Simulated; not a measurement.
# MgH2+ (doublet): the correlation ladder at angle H2–Mg1–H3 = 68.1°, cc-pVQZ

Aim: climb from Hartree-Fock through coupled cluster for MgH2+ (doublet) at one geometry and basis, and see what each rung misses.

Method: cc-pVQZ, core rule «outside noble gas», up to 5 orbitals frozen; program: unnamed code, Gaussian basis.

The runs, in order: UHF; CCSD(T) on ROHF; CCSD(T) on UHF.

38 further runs of the same task are left out: 33 that didn't finish, 5 set aside as unsound or not needed.

## Step 1: The system

The geometry derives from a PBE0/def2-TZVP stationary point (not a proven minimum). One angle is set to the value named; bond lengths are kept.

3 atoms, charge 1, spin multiplicity 2.

Atoms are counted from 1 here; the program's logs count them from 0.

Bond lengths: Mg1–H2 1.795 Å, Mg1–H3 1.795 Å. Angles: H2–Mg1–H3 68.1°.

In the tables R marks a restricted open-shell determinant and U an unrestricted one; energies count from the table's Hartree-Fock row.

## Step 2: UHF

The input, in.yaml:

```yaml
crystal:
  periodic: [false, false, false]
  atoms:
    - {symbol: Mg, position_ang: [-0.113912, 0.000000, 0.000000]}
    - {symbol: H, position_ang: [1.373416, 0.000000, -1.005106]}
    - {symbol: H, position_ang: [1.373416, 0.000000, 1.005106]}
basis:
  gaussian: {orbitals: cc-pVQZ}
total_charge: 1
magnetization: {spin_polarized: true, initial_magnetization: 1}
hamiltonian: {xc: hf}
output: {orbitals: {seedname: orbitals}}
```

Launch:

```sh
$ dft run in.yaml --threads 1 --pin off --events-out ev --progress --plain --max-ram 2393MiB
```

Output:

```text
Functional definition: HF
  name "HF"
  cite "Fock, Z. Phys. 61, 126 (1930) doi:10.1007/BF01340294"
  parent pbe
  exchange = exact_x
  correlation = 0
536 factors; their error is unknown
mean field evaluation 1: about -5452.6655 eV, gradient 6.8e0 eV
mean field evaluation 2: about -5453.1277 eV, gradient 2.3e0 eV
mean field evaluation 4: about -5453.2632 eV, gradient 5.0e-1 eV
mean field evaluation 8: about -5453.4542 eV, gradient 1.1e-1 eV
mean field -5453.45442511 eV, -200.4107536388 hartree, gradient 1.9e-5 eV, S^2 0.870893; 0 other end points of the search recorded, 0 dependent functions left out
reference -5453.45442511 eV, -200.4107536388 hartree; 7, 6 occupied and 112, 113 virtual orbitals, 536 factors
Total energy: -5453.45442511 eV, -200.4107536388 hartree
```

Run time: 0.69 s. Hardware: 1 thread of Arm Neoverse V1, shared host.

From the report: ⟨S²⟩ of the determinant 0.871 (pure doublet: 0.75).

## Step 3: CCSD(T) on ROHF

Edit in.yaml of step 2 so:

```diff
@@ -9,4 +9,3 @@
 total_charge: 1
-magnetization: {spin_polarized: true, initial_magnetization: 1}
-hamiltonian: {xc: hf}
-output: {orbitals: {seedname: orbitals}}
+magnetization: {spin_polarized: false, initial_magnetization: 1}
+correlation: {method: ccsd_t, electrons: outside_noble_gas}
```

Launched as before.

Output:

```text
Functional definition: HF
  name "HF"
  cite "Fock, Z. Phys. 61, 126 (1930) doi:10.1007/BF01340294"
  parent pbe
  exchange = exact_x
  correlation = 0
658 factors; integrals over basis functions are off by at most 6.6e-4 eV
mean field evaluation 1: about -5452.8687 eV, gradient 7.2e0 eV
mean field evaluation 2: about -5452.8718 eV, gradient 7.2e0 eV
mean field evaluation 4: about -5453.0662 eV, gradient 2.5e-1 eV
mean field evaluation 8: about -5453.0670 eV, gradient 4.4e-7 eV
mean field evaluation 16: about -5453.0707 eV, gradient 2.3e-1 eV
mean field evaluation 32: about -5453.0669 eV, gradient 1.3e-2 eV
mean field evaluation 64: about -5449.1957 eV, gradient 8.9e-2 eV
mean field -5453.07213772 eV, -200.3967048363 hartree, gradient 2.0e-6 eV, S^2 0.750000; 5 other end points of the search recorded, 0 dependent functions left out
determinant -5453.07213772 eV, -200.3967048363 hartree, with singles and doubles -5454.81433099 eV, -200.4607292581 hartree
determinant -5453.06695220 eV, -200.3965142719 hartree, with singles and doubles -5454.82820011 eV, -200.4612389387 hartree
determinant -5453.07213772 eV, -200.3967048363 hartree, with singles and doubles -5454.73392621 eV, -200.4577744368 hartree
determinant -5453.06695220 eV, -200.3965142719 hartree, with singles and doubles -5454.73604388 eV, -200.4578522598 hartree
mean field evaluation 96: about -5453.0669 eV, gradient 2.3e-2 eV
5 core orbitals not correlated: weight in the atoms' cores, before any rotation towards them, 1.000 or more for the frozen orbitals, at most 0.000 for the correlated occupied ones
reference -5453.06695220 eV, -200.3965142719 hartree; 2, 1 occupied and 112, 113 virtual orbitals, 658 factors
second order -1.14655837 eV of doubles, -0.15990199 eV of singles
cycle   1  -1.66909263 eV  change   -9.5e-7 eV  update   2.0e-6
perturbative correction -0.02587278 eV, -0.0009508072 hartree
Total energy: -5454.76191761 eV, -200.4588031019 hartree
```

It took 20 s on 1 thread of Arm Neoverse V1, shared host; peak memory 0.9 GiB.

From the report: correlation -1.6950 eV; T1 0.048; largest double amplitude 0.08.

## Step 4: CCSD(T) on UHF

Edit in.yaml of step 3 so:

```diff
@@ -9,3 +9,3 @@
 total_charge: 1
-magnetization: {spin_polarized: false, initial_magnetization: 1}
+magnetization: {spin_polarized: true, initial_magnetization: 1}
 correlation: {method: ccsd_t, electrons: outside_noble_gas}
```

The command is unchanged.

Output:

```text
Functional definition: HF
  name "HF"
  cite "Fock, Z. Phys. 61, 126 (1930) doi:10.1007/BF01340294"
  parent pbe
  exchange = exact_x
  correlation = 0
658 factors; integrals over basis functions are off by at most 6.6e-4 eV
mean field evaluation 1: about -5452.8376 eV, gradient 6.8e0 eV
mean field evaluation 2: about -5452.8407 eV, gradient 6.8e0 eV
mean field evaluation 4: about -5453.4083 eV, gradient 9.6e-1 eV
mean field evaluation 8: about -5453.4547 eV, gradient 1.2e-2 eV
mean field evaluation 16: about -5453.4054 eV, gradient 9.6e-1 eV
mean field -5453.45469959 eV, -200.4107637257 hartree, gradient 1.3e-6 eV, S^2 0.870894; 0 other end points of the search recorded, 0 dependent functions left out
5 core orbitals not correlated: weight in the atoms' cores, before any rotation towards them, 1.000 or more for the frozen orbitals, at most 0.000 for the correlated occupied ones
reference -5453.45469959 eV, -200.4107637257 hartree; 2, 1 occupied and 112, 113 virtual orbitals, 658 factors
second order -0.88455971 eV of doubles, -0.00000000 eV of singles
cycle   1  -1.06245171 eV  change   -1.8e-1 eV  update   5.5e-2
cycle   2  -1.24630825 eV  change   -1.8e-1 eV  update   3.5e-2
cycle   3  -1.27670380 eV  change   -3.0e-2 eV  update   1.7e-2
cycle   4  -1.28984159 eV  change   -1.3e-2 eV  update   7.0e-3
cycle   5  -1.29454062 eV  change   -4.7e-3 eV  update   3.8e-3
cycle   6  -1.29508690 eV  change   -5.5e-4 eV  update   1.7e-3
cycle   7  -1.29589642 eV  change   -8.1e-4 eV  update   7.6e-4
cycle   8  -1.29638566 eV  change   -4.9e-4 eV  update   1.9e-4
cycle   9  -1.29627516 eV  change    1.1e-4 eV  update   6.0e-5
cycle  10  -1.29628796 eV  change   -1.3e-5 eV  update   2.6e-5
cycle  11  -1.29627740 eV  change    1.1e-5 eV  update   1.0e-5
cycle  12  -1.29628108 eV  change   -3.7e-6 eV  update   2.7e-6
perturbative correction -0.01260265 eV, -0.0004631388 hartree
Total energy: -5454.76358332 eV, -200.4588643156 hartree
```

Run time: 6 s. Hardware: 1 thread of Arm Neoverse V1, shared host; peak memory 0.65 GiB.

From the report: ⟨S²⟩ of the determinant 0.871 (pure doublet: 0.75); correlation -1.3089 eV; T1 0.055; largest double amplitude 0.08.

## Step 5: The ladder

No level here is safe as a reference; RCCSD(T) serves as a yardstick only. Rows without a time come out of other runs: HF, MP2 and CCSD of CCSD(T), CCSDT of CCSDT(Q).

Differences are taken before rounding.

| method | energy from the lowest ROHF (kJ/mol) | from RCCSD(T) (kJ/mol) | time |
| --- | --- | --- | --- |
| ROHF | 0.0 | +163.0 |  |
| UHF | -36.9 | +126.1 |  |
| RMP2 | -125.6 | +37.5 |  |
| UMP2 | -122.3 | +40.8 |  |
| RCCSD | -160.5 | +2.5 |  |
| UCCSD | -162.0 | +1.1 |  |
| RCCSD(T) | -163.0 | 0 | 20 s |
| UCCSD(T) | -163.2 | -0.2 | 6 s |

## Step 6: Summary of results

```
                    quantity         value
RCCSD(T) from the ROHF energy    -1.6898 eV
          RMP2 from RCCSD(T)  +37.5 kJ/mol
          UMP2 from RCCSD(T)  +40.8 kJ/mol
         RCCSD from RCCSD(T)   +2.5 kJ/mol
      UCCSD(T) from RCCSD(T)   -0.2 kJ/mol
               T1 diagnostic         0.048
```

What this shows: UCCSD(T) lands -0.2 kJ/mol from the yardstick (0.1 % of the correlation energy). Coupled cluster took another determinant than the lowest Hartree-Fock one. Warnings: spin contamination; coupled cluster took another determinant than the lowest; large T1 diagnostic.

The ROHF row is the lowest solution found; coupled cluster stands on another one, 0.01 eV higher.
